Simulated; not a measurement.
# AlH3F (doublet): wB97M-V, B2PLYP, RPA-PBE over a scan of the distance Al1–H4 along a hydrogen transfer, cc-pVDZ, part 2 of 3

Gaussian basis; cc-pVDZ, all electrons in the functionals, frozen cores in the correlation of double hybrids and RPA.

**10. wB97M-V, 2.300 Å**

in.yaml reads:

```yaml
crystal:
  periodic: [false, false, false]
  atoms:
    - {symbol: Al, position_ang: [-1.255306, 0.000000, 0.000000]}
    - {symbol: H, position_ang: [-2.048230, 1.373384, 0.000000]}
    - {symbol: H, position_ang: [-2.048230, -1.373384, 0.000000]}
    - {symbol: H, position_ang: [1.044694, 0.000000, 0.000000]}
    - {symbol: F, position_ang: [1.944694, 0.000000, 0.000000]}
basis:
  gaussian: {orbitals: cc-pVDZ}
magnetization: {spin_polarized: true, initial_magnetization: 1}
hamiltonian: {xc: {name: wB97M-V}}
output: {forces: true, orbitals: {seedname: orbitals}}
```

Run with:

```console
> dft run in.yaml --threads 1 --pin off --events-out ev --progress --plain --max-ram 2393MiB
```

The log of the run:

```text
Functional definition: wB97M-V
  name "wB97M-V"
  cite "Mardirossian & Head-Gordon, J. Chem. Phys. 144, 214110 (2016) doi:10.1063/1.4952647"
  cite "Becke, J. Chem. Phys. 107, 8554 (1997) doi:10.1063/1.475007"
  cite "Vydrov & Van Voorhis, J. Chem. Phys. 133, 244103 (2010) doi:10.1063/1.3521275"
  # Of w^i u^j: cxij and so on, Table III.
  parameter omega = 0.3/bohr
  parameter cx = 0.15
  parameter cx01 = 1.007
  parameter cx10 = 0.259
  parameter css00 = 0.443
  parameter css04 = -1.437
  parameter css10 = -4.535
  parameter css20 = -3.390
  parameter css43 = 4.278
  parameter cos00 = 1.000
  parameter cos10 = 1.358
  parameter cos20 = 2.924
  parameter cos21 = -8.812
  parameter cos60 = -1.390
  parameter cos61 = 9.142
  parameter b = 6.0
  parameter c = 0.01
  gx(w, u) = 1 - cx + cx01*u + cx10*w
  gss(w, u) = css00 + css04*u^4 + css10*w + css20*w^2 + css43*w^4*u^3
  gos(w, u) = cos00 + cos10*w + (cos20 + cos21*u)*w^2 + (cos60 + cos61*u)*w^6
  exchange = spin_sum(e_x_unif_sr(omega)*gx(b97_w, b97_u_x)) + cx*exact_x_sr(omega) + exact_x_lr(omega)
  correlation = spin_sum(e_c_pw_mod_same_spin*gss(b97_w, b97_u_same))
      + integral(e_c_pw_mod_opposite_spin*gos(b97_w_opposite, b97_u_opposite)) + vv10(b, c)
437 factors; integrals over basis functions are off by at most 1.3e-3 eV
148 factors; integrals over basis functions are off by at most 2.1e-5 eV
mean field evaluation 1: about -9357.1784 eV, gradient 2.0e1 eV
mean field evaluation 2: about -9357.6954 eV, gradient 2.0e1 eV
mean field evaluation 4: about -9358.7656 eV, gradient 9.1e-1 eV
mean field evaluation 8: about -9358.8093 eV, gradient 8.4e-2 eV
mean field evaluation 16: about -9358.8095 eV, gradient 6.9e-5 eV
mean field -9358.80949000 eV, -343.9299051285 hartree, gradient 6.9e-5 eV, S^2 0.751093; 0 other end points of the search recorded, 0 dependent functions left out
the calculation of the forces begins
reference -9358.80953472 eV, -343.9299067719 hartree; 13, 12 occupied and 34, 35 virtual orbitals, 437 factors
Total energy: -9358.80953472 eV, -343.9299067719 hartree
Atom 0 at    -1.255306     0.000000     0.000000 Å, force    -0.188045     0.000000     0.000000 eV/Å
Atom 1 at    -2.048230     1.373384     0.000000 Å, force    -0.041439     0.163235     0.000000 eV/Å
Atom 2 at    -2.048230    -1.373384     0.000000 Å, force    -0.041439    -0.163235     0.000000 eV/Å
Atom 3 at     1.044694     0.000000     0.000000 Å, force    -2.154031     0.000000     0.000000 eV/Å
Atom 4 at     1.944694     0.000000     0.000000 Å, force     2.424954     0.000000    -0.000000 eV/Å
Dipole moment:    -0.374124     0.000000    -0.000000 e Å
```

It took 7.5 s on 1 thread of Arm Neoverse V1, shared host.

From the report: ⟨S²⟩ of the determinant 0.751 (pure doublet: 0.75).

From 1.586 Å: -33.0 kcal/mol.

**11. B2PLYP, 1.475 Å**

in.yaml reads:

```yaml
crystal:
  periodic: [false, false, false]
  atoms:
    - {symbol: Al, position_ang: [-1.238337, 0.000000, 0.000000]}
    - {symbol: H, position_ang: [-2.031261, 1.373384, 0.000000]}
    - {symbol: H, position_ang: [-2.031260, -1.373384, 0.000000]}
    - {symbol: H, position_ang: [0.236663, 0.000000, 0.000000]}
    - {symbol: F, position_ang: [1.961663, 0.000000, 0.000000]}
basis:
  gaussian: {orbitals: cc-pVDZ}
magnetization: {spin_polarized: true, initial_magnetization: 1}
hamiltonian: {xc: {name: B2PLYP}}
correlation: {electrons: outside_noble_gas}
```

Same command.

The log of the run (excerpt; [...] marks lines left out):

```text
Functional definition: B2PLYP
  name "B2PLYP"
  cite "Grimme, J. Chem. Phys. 124, 034108 (2006) doi:10.1063/1.2148954"
  cite "Becke, Phys. Rev. A 38, 3098 (1988) doi:10.1103/PhysRevA.38.3098"
  cite "Lee, Yang & Parr, Phys. Rev. B 37, 785 (1988) doi:10.1103/PhysRevB.37.785"
[...]
437 factors; integrals over basis functions are off by at most 1.2e-3 eV
[...]
mean field -9351.31484811 eV, -343.6544821192 hartree, gradient 8.2e-6 eV, S^2 0.755581; 8 other end points of the search recorded, 0 dependent functions left out
6 core orbitals not correlated: weight in the atoms' cores, before any rotation towards them, 1.000 or more for the frozen orbitals, at most 0.000 for the correlated occupied ones
reference -9351.31498674 eV, -343.6544872138 hartree; 7, 6 occupied and 34, 35 virtual orbitals, 437 factors
second order -7.54220853 eV of doubles, -0.00000000 eV of singles
Total energy: -9353.35138305 eV, -343.7293233977 hartree
```

It took 7.5 s on 1 thread of Arm Neoverse V1, shared host.

From the report: ⟨S²⟩ of the determinant 0.756 (pure doublet: 0.75).

**12. B2PLYP, 1.586 Å**

in.yaml reads:

```yaml
crystal:
  periodic: [false, false, false]
  atoms:
    - {symbol: Al, position_ang: [-1.240617, 0.000000, 0.000000]}
    - {symbol: H, position_ang: [-2.033540, 1.373384, 0.000000]}
    - {symbol: H, position_ang: [-2.033540, -1.373384, 0.000000]}
    - {symbol: H, position_ang: [0.345231, 0.000000, 0.000000]}
    - {symbol: F, position_ang: [1.959383, 0.000000, 0.000000]}
basis:
  gaussian: {orbitals: cc-pVDZ}
magnetization: {spin_polarized: true, initial_magnetization: 1}
hamiltonian: {xc: {name: B2PLYP}}
correlation: {electrons: outside_noble_gas}
```

Launched as before.

The log of the run (excerpt; [...] marks lines left out):

```text
Functional definition: B2PLYP
  name "B2PLYP"
  cite "Grimme, J. Chem. Phys. 124, 034108 (2006) doi:10.1063/1.2148954"
  cite "Becke, Phys. Rev. A 38, 3098 (1988) doi:10.1103/PhysRevA.38.3098"
  cite "Lee, Yang & Parr, Phys. Rev. B 37, 785 (1988) doi:10.1103/PhysRevB.37.785"
[...]
437 factors; integrals over basis functions are off by at most 1.2e-3 eV
[...]
mean field -9351.46494407 eV, -343.6599980441 hartree, gradient 5.9e-6 eV, S^2 0.759080; 8 other end points of the search recorded, 0 dependent functions left out
6 core orbitals not correlated: weight in the atoms' cores, before any rotation towards them, 1.000 or more for the frozen orbitals, at most 0.000 for the correlated occupied ones
reference -9351.46508256 eV, -343.6600031333 hartree; 7, 6 occupied and 34, 35 virtual orbitals, 437 factors
second order -7.77477023 eV of doubles, -0.00000000 eV of singles
Total energy: -9353.56427052 eV, -343.7371468680 hartree
```

It took 7.5 s on 1 thread of Arm Neoverse V1, shared host.

From the report: ⟨S²⟩ of the determinant 0.759 (pure doublet: 0.75).

**13. B2PLYP, 1.688 Å**

in.yaml reads:

```yaml
crystal:
  periodic: [false, false, false]
  atoms:
    - {symbol: Al, position_ang: [-1.242718, 0.000000, 0.000000]}
    - {symbol: H, position_ang: [-2.035642, 1.373384, 0.000000]}
    - {symbol: H, position_ang: [-2.035642, -1.373384, 0.000000]}
    - {symbol: H, position_ang: [0.445282, 0.000000, 0.000000]}
    - {symbol: F, position_ang: [1.957282, 0.000000, 0.000000]}
basis:
  gaussian: {orbitals: cc-pVDZ}
magnetization: {spin_polarized: true, initial_magnetization: 1}
hamiltonian: {xc: {name: B2PLYP}}
correlation: {electrons: outside_noble_gas}
```

Same command.

The log of the run (excerpt; [...] marks lines left out):

```text
Functional definition: B2PLYP
  name "B2PLYP"
  cite "Grimme, J. Chem. Phys. 124, 034108 (2006) doi:10.1063/1.2148954"
  cite "Becke, Phys. Rev. A 38, 3098 (1988) doi:10.1103/PhysRevA.38.3098"
  cite "Lee, Yang & Parr, Phys. Rev. B 37, 785 (1988) doi:10.1103/PhysRevB.37.785"
[...]
437 factors; integrals over basis functions are off by at most 1.3e-3 eV
[...]
mean field -9351.50824531 eV, -343.6615893351 hartree, gradient 5.9e-6 eV, S^2 0.764350; 7 other end points of the search recorded, 0 dependent functions left out
6 core orbitals not correlated: weight in the atoms' cores, before any rotation towards them, 1.000 or more for the frozen orbitals, at most 0.000 for the correlated occupied ones
reference -9351.50838334 eV, -343.6615944076 hartree; 7, 6 occupied and 34, 35 virtual orbitals, 437 factors
second order -8.04827663 eV of doubles, -0.00000000 eV of singles
Total energy: -9353.68141803 eV, -343.7414519595 hartree
```

Run time: 6.5 s. Hardware: 1 thread of Arm Neoverse V1, shared host.

From the report: ⟨S²⟩ of the determinant 0.764 (pure doublet: 0.75).

From 1.586 Å: -2.7 kcal/mol.

**14. B2PLYP, 1.790 Å**

in.yaml reads:

```yaml
crystal:
  periodic: [false, false, false]
  atoms:
    - {symbol: Al, position_ang: [-1.244816, 0.000000, 0.000000]}
    - {symbol: H, position_ang: [-2.037740, 1.373384, 0.000000]}
    - {symbol: H, position_ang: [-2.037740, -1.373384, 0.000000]}
    - {symbol: H, position_ang: [0.545184, 0.000000, 0.000000]}
    - {symbol: F, position_ang: [1.955184, 0.000000, 0.000000]}
basis:
  gaussian: {orbitals: cc-pVDZ}
magnetization: {spin_polarized: true, initial_magnetization: 1}
hamiltonian: {xc: {name: B2PLYP}}
correlation: {electrons: outside_noble_gas}
```

The command is unchanged.

The log of the run (excerpt; [...] marks lines left out):

```text
Functional definition: B2PLYP
  name "B2PLYP"
  cite "Grimme, J. Chem. Phys. 124, 034108 (2006) doi:10.1063/1.2148954"
  cite "Becke, Phys. Rev. A 38, 3098 (1988) doi:10.1103/PhysRevA.38.3098"
  cite "Lee, Yang & Parr, Phys. Rev. B 37, 785 (1988) doi:10.1103/PhysRevB.37.785"
[...]
436 factors; integrals over basis functions are off by at most 1.3e-3 eV
[...]
mean field -9351.55272834 eV, -343.6632240563 hartree, gradient 6.4e-7 eV, S^2 0.770030; 2 other end points of the search recorded, 0 dependent functions left out
6 core orbitals not correlated: weight in the atoms' cores, before any rotation towards them, 1.000 or more for the frozen orbitals, at most 0.000 for the correlated occupied ones
reference -9351.55286576 eV, -343.6632291066 hartree; 7, 6 occupied and 34, 35 virtual orbitals, 436 factors
second order -8.35790811 eV of doubles, -0.00000000 eV of singles
Total energy: -9353.80950095 eV, -343.7461589202 hartree
```

Run time: 3.3 s. Hardware: 1 thread of Arm Neoverse V1, shared host.

From the report: ⟨S²⟩ of the determinant 0.770 (pure doublet: 0.75).

From 1.586 Å: -5.7 kcal/mol.

**15. B2PLYP, 1.892 Å**

in.yaml reads:

```yaml
crystal:
  periodic: [false, false, false]
  atoms:
    - {symbol: Al, position_ang: [-1.246914, 0.000000, 0.000000]}
    - {symbol: H, position_ang: [-2.039838, 1.373384, 0.000000]}
    - {symbol: H, position_ang: [-2.039838, -1.373384, 0.000000]}
    - {symbol: H, position_ang: [0.645086, 0.000000, 0.000000]}
    - {symbol: F, position_ang: [1.953086, 0.000000, 0.000000]}
basis:
  gaussian: {orbitals: cc-pVDZ}
magnetization: {spin_polarized: true, initial_magnetization: 1}
hamiltonian: {xc: {name: B2PLYP}}
correlation: {electrons: outside_noble_gas}
```

Same command.

The log of the run (excerpt; [...] marks lines left out):

```text
Functional definition: B2PLYP
  name "B2PLYP"
  cite "Grimme, J. Chem. Phys. 124, 034108 (2006) doi:10.1063/1.2148954"
  cite "Becke, Phys. Rev. A 38, 3098 (1988) doi:10.1103/PhysRevA.38.3098"
  cite "Lee, Yang & Parr, Phys. Rev. B 37, 785 (1988) doi:10.1103/PhysRevB.37.785"
[...]
436 factors; integrals over basis functions are off by at most 1.3e-3 eV
[...]
mean field -9351.68757223 eV, -343.6681794780 hartree, gradient 7.8e-6 eV, S^2 0.770529; 0 other end points of the search recorded, 0 dependent functions left out
6 core orbitals not correlated: weight in the atoms' cores, before any rotation towards them, 1.000 or more for the frozen orbitals, at most 0.000 for the correlated occupied ones
reference -9351.68770923 eV, -343.6681845128 hartree; 7, 6 occupied and 34, 35 virtual orbitals, 436 factors
second order -8.64422615 eV of doubles, -0.00000000 eV of singles
Total energy: -9354.02165029 eV, -343.7539552647 hartree
```

Wall time 1.7 s (1 thread of Arm Neoverse V1, shared host).

From the report: ⟨S²⟩ of the determinant 0.771 (pure doublet: 0.75).

From 1.586 Å: -10.5 kcal/mol.

**16. B2PLYP, 1.994 Å**

in.yaml reads:

```yaml
crystal:
  periodic: [false, false, false]
  atoms:
    - {symbol: Al, position_ang: [-1.249012, 0.000000, 0.000000]}
    - {symbol: H, position_ang: [-2.041936, 1.373384, 0.000000]}
    - {symbol: H, position_ang: [-2.041936, -1.373384, 0.000000]}
    - {symbol: H, position_ang: [0.744988, 0.000000, 0.000000]}
    - {symbol: F, position_ang: [1.950988, 0.000000, 0.000000]}
basis:
  gaussian: {orbitals: cc-pVDZ}
magnetization: {spin_polarized: true, initial_magnetization: 1}
hamiltonian: {xc: {name: B2PLYP}}
correlation: {electrons: outside_noble_gas}
```

The command is unchanged.

The log of the run (excerpt; [...] marks lines left out):

```text
Functional definition: B2PLYP
  name "B2PLYP"
  cite "Grimme, J. Chem. Phys. 124, 034108 (2006) doi:10.1063/1.2148954"
  cite "Becke, Phys. Rev. A 38, 3098 (1988) doi:10.1103/PhysRevA.38.3098"
  cite "Lee, Yang & Parr, Phys. Rev. B 37, 785 (1988) doi:10.1103/PhysRevB.37.785"
[...]
435 factors; integrals over basis functions are off by at most 1.7e-3 eV
[...]
mean field -9351.96887353 eV, -343.6785171101 hartree, gradient 4.4e-6 eV, S^2 0.763621; 0 other end points of the search recorded, 0 dependent functions left out
6 core orbitals not correlated: weight in the atoms' cores, before any rotation towards them, 1.000 or more for the frozen orbitals, at most 0.000 for the correlated occupied ones
reference -9351.96901061 eV, -343.6785221477 hartree; 7, 6 occupied and 34, 35 virtual orbitals, 435 factors
second order -8.79840595 eV of doubles, -0.00000000 eV of singles
Total energy: -9354.34458022 eV, -343.7658227205 hartree
```

It took 1.7 s on 1 thread of Arm Neoverse V1, shared host.

From the report: ⟨S²⟩ of the determinant 0.764 (pure doublet: 0.75).

From 1.586 Å: -18.0 kcal/mol.

**17. B2PLYP, 2.096 Å**

in.yaml reads:

```yaml
crystal:
  periodic: [false, false, false]
  atoms:
    - {symbol: Al, position_ang: [-1.251110, 0.000000, 0.000000]}
    - {symbol: H, position_ang: [-2.044034, 1.373384, 0.000000]}
    - {symbol: H, position_ang: [-2.044034, -1.373384, 0.000000]}
    - {symbol: H, position_ang: [0.844890, 0.000000, 0.000000]}
    - {symbol: F, position_ang: [1.948890, 0.000000, 0.000000]}
basis:
  gaussian: {orbitals: cc-pVDZ}
magnetization: {spin_polarized: true, initial_magnetization: 1}
hamiltonian: {xc: {name: B2PLYP}}
correlation: {electrons: outside_noble_gas}
```

The command is unchanged.

The log of the run (excerpt; [...] marks lines left out):

```text
Functional definition: B2PLYP
  name "B2PLYP"
  cite "Grimme, J. Chem. Phys. 124, 034108 (2006) doi:10.1063/1.2148954"
  cite "Becke, Phys. Rev. A 38, 3098 (1988) doi:10.1103/PhysRevA.38.3098"
  cite "Lee, Yang & Parr, Phys. Rev. B 37, 785 (1988) doi:10.1103/PhysRevB.37.785"
[...]
437 factors; integrals over basis functions are off by at most 2.0e-3 eV
[...]
mean field -9352.36396116 eV, -343.6930363127 hartree, gradient 2.5e-6 eV, S^2 0.756951; 0 other end points of the search recorded, 0 dependent functions left out
6 core orbitals not correlated: weight in the atoms' cores, before any rotation towards them, 1.000 or more for the frozen orbitals, at most 0.000 for the correlated occupied ones
reference -9352.36409888 eV, -343.6930413737 hartree; 7, 6 occupied and 34, 35 virtual orbitals, 437 factors
second order -8.76662788 eV of doubles, -0.00000000 eV of singles
Total energy: -9354.73108840 eV, -343.7800266344 hartree
```

Run time: 1.6 s. Hardware: 1 thread of Arm Neoverse V1, shared host.

From the report: ⟨S²⟩ of the determinant 0.757 (pure doublet: 0.75).

From 1.586 Å: -26.9 kcal/mol.

**18. B2PLYP, 2.198 Å**

in.yaml reads:

```yaml
crystal:
  periodic: [false, false, false]
  atoms:
    - {symbol: Al, position_ang: [-1.253208, 0.000000, 0.000000]}
    - {symbol: H, position_ang: [-2.046132, 1.373384, 0.000000]}
    - {symbol: H, position_ang: [-2.046132, -1.373384, 0.000000]}
    - {symbol: H, position_ang: [0.944792, 0.000000, 0.000000]}
    - {symbol: F, position_ang: [1.946792, 0.000000, 0.000000]}
basis:
  gaussian: {orbitals: cc-pVDZ}
magnetization: {spin_polarized: true, initial_magnetization: 1}
hamiltonian: {xc: {name: B2PLYP}}
correlation: {electrons: outside_noble_gas}
```

Launched as before.

The log of the run (excerpt; [...] marks lines left out):

```text
Functional definition: B2PLYP
  name "B2PLYP"
  cite "Grimme, J. Chem. Phys. 124, 034108 (2006) doi:10.1063/1.2148954"
  cite "Becke, Phys. Rev. A 38, 3098 (1988) doi:10.1103/PhysRevA.38.3098"
  cite "Lee, Yang & Parr, Phys. Rev. B 37, 785 (1988) doi:10.1103/PhysRevB.37.785"
[...]
437 factors; integrals over basis functions are off by at most 1.9e-3 eV
[...]
mean field -9352.73687812 eV, -343.7067407583 hartree, gradient 4.6e-6 eV, S^2 0.754062; 0 other end points of the search recorded, 0 dependent functions left out
6 core orbitals not correlated: weight in the atoms' cores, before any rotation towards them, 1.000 or more for the frozen orbitals, at most 0.000 for the correlated occupied ones
reference -9352.73701671 eV, -343.7067458512 hartree; 7, 6 occupied and 34, 35 virtual orbitals, 437 factors
second order -8.61723326 eV of doubles, -0.00000000 eV of singles
Total energy: -9355.06366969 eV, -343.7922487712 hartree
```

Run time: 1.7 s. Hardware: 1 thread of Arm Neoverse V1, shared host.

From the report: ⟨S²⟩ of the determinant 0.754 (pure doublet: 0.75).

From 1.586 Å: -34.6 kcal/mol.

**19. B2PLYP, 2.300 Å**

in.yaml reads:

```yaml
crystal:
  periodic: [false, false, false]
  atoms:
    - {symbol: Al, position_ang: [-1.255306, 0.000000, 0.000000]}
    - {symbol: H, position_ang: [-2.048230, 1.373384, 0.000000]}
    - {symbol: H, position_ang: [-2.048230, -1.373384, 0.000000]}
    - {symbol: H, position_ang: [1.044694, 0.000000, 0.000000]}
    - {symbol: F, position_ang: [1.944694, 0.000000, 0.000000]}
basis:
  gaussian: {orbitals: cc-pVDZ}
magnetization: {spin_polarized: true, initial_magnetization: 1}
hamiltonian: {xc: {name: B2PLYP}}
correlation: {electrons: outside_noble_gas}
```

The command is unchanged.

The log of the run (excerpt; [...] marks lines left out):

```text
Functional definition: B2PLYP
  name "B2PLYP"
  cite "Grimme, J. Chem. Phys. 124, 034108 (2006) doi:10.1063/1.2148954"
  cite "Becke, Phys. Rev. A 38, 3098 (1988) doi:10.1103/PhysRevA.38.3098"
  cite "Lee, Yang & Parr, Phys. Rev. B 37, 785 (1988) doi:10.1103/PhysRevB.37.785"
[...]
437 factors; integrals over basis functions are off by at most 1.3e-3 eV
[...]
mean field -9352.84344462 eV, -343.7106570050 hartree, gradient 4.3e-6 eV, S^2 0.753182; 0 other end points of the search recorded, 0 dependent functions left out
6 core orbitals not correlated: weight in the atoms' cores, before any rotation towards them, 1.000 or more for the frozen orbitals, at most 0.000 for the correlated occupied ones
reference -9352.84358406 eV, -343.7106621292 hartree; 7, 6 occupied and 34, 35 virtual orbitals, 437 factors
second order -8.42384271 eV of doubles, -0.00000000 eV of singles
Total energy: -9355.11802159 eV, -343.7942461669 hartree
```

It took 1.7 s on 1 thread of Arm Neoverse V1, shared host.

From the report: ⟨S²⟩ of the determinant 0.753 (pure doublet: 0.75).

From 1.586 Å: -35.8 kcal/mol.

**20. RPA-PBE, 1.475 Å**

in.yaml reads:

```yaml
crystal:
  periodic: [false, false, false]
  atoms:
    - {symbol: Al, position_ang: [-1.238337, 0.000000, 0.000000]}
    - {symbol: H, position_ang: [-2.031261, 1.373384, 0.000000]}
    - {symbol: H, position_ang: [-2.031260, -1.373384, 0.000000]}
    - {symbol: H, position_ang: [0.236663, 0.000000, 0.000000]}
    - {symbol: F, position_ang: [1.961663, 0.000000, 0.000000]}
basis:
  gaussian: {orbitals: cc-pVDZ}
magnetization: {spin_polarized: true, initial_magnetization: 1}
hamiltonian: {xc: {name: PBE}}
correlation: {method: rpa, electrons: outside_noble_gas}
```

Same command.

The log of the run (excerpt; [...] marks lines left out):

```text
Functional definition: PBE
  name "PBE"
  cite "Perdew, Burke & Ernzerhof, Phys. Rev. Lett. 77, 3865 (1996) doi:10.1103/PhysRevLett.77.3865"
  parent pbe
[...]
437 factors; integrals over basis functions are off by at most 1.2e-3 eV
[...]
mean field -9352.19232025 eV, -343.6867286256 hartree, gradient 4.7e-6 eV, S^2 0.751601; 9 other end points of the search recorded, 0 dependent functions left out
6 core orbitals not correlated: weight in the atoms' cores, before any rotation towards them, 1.000 or more for the frozen orbitals, at most 0.000 for the correlated occupied ones
reference -9332.06381323 eV, -342.9470196361 hartree; 7, 6 occupied and 34, 35 virtual orbitals, 437 factors
Total energy: -9344.55015681 eV, -343.4058842992 hartree
```

Wall time 7 s (1 thread of Arm Neoverse V1, shared host).

From the report: ⟨S²⟩ of the determinant 0.752 (pure doublet: 0.75).

**21. RPA-PBE, 1.586 Å**

in.yaml reads:

```yaml
crystal:
  periodic: [false, false, false]
  atoms:
    - {symbol: Al, position_ang: [-1.240617, 0.000000, 0.000000]}
    - {symbol: H, position_ang: [-2.033540, 1.373384, 0.000000]}
    - {symbol: H, position_ang: [-2.033540, -1.373384, 0.000000]}
    - {symbol: H, position_ang: [0.345231, 0.000000, 0.000000]}
    - {symbol: F, position_ang: [1.959383, 0.000000, 0.000000]}
basis:
  gaussian: {orbitals: cc-pVDZ}
magnetization: {spin_polarized: true, initial_magnetization: 1}
hamiltonian: {xc: {name: PBE}}
correlation: {method: rpa, electrons: outside_noble_gas}
```

Launched as before.

The log of the run (excerpt; [...] marks lines left out):

```text
Functional definition: PBE
  name "PBE"
  cite "Perdew, Burke & Ernzerhof, Phys. Rev. Lett. 77, 3865 (1996) doi:10.1103/PhysRevLett.77.3865"
  parent pbe
[...]
437 factors; integrals over basis functions are off by at most 1.2e-3 eV
[...]
mean field -9352.49456104 eV, -343.6978357698 hartree, gradient 2.9e-6 eV, S^2 0.751900; 10 other end points of the search recorded, 0 dependent functions left out
6 core orbitals not correlated: weight in the atoms' cores, before any rotation towards them, 1.000 or more for the frozen orbitals, at most 0.000 for the correlated occupied ones
reference -9332.17578784 eV, -342.9511346273 hartree; 7, 6 occupied and 34, 35 virtual orbitals, 437 factors
Total energy: -9344.74299346 eV, -343.4129709155 hartree
```

Wall time 6.5 s (1 thread of Arm Neoverse V1, shared host).

From the report: ⟨S²⟩ of the determinant 0.752 (pure doublet: 0.75).

(Part 2 of 3 ends here.)
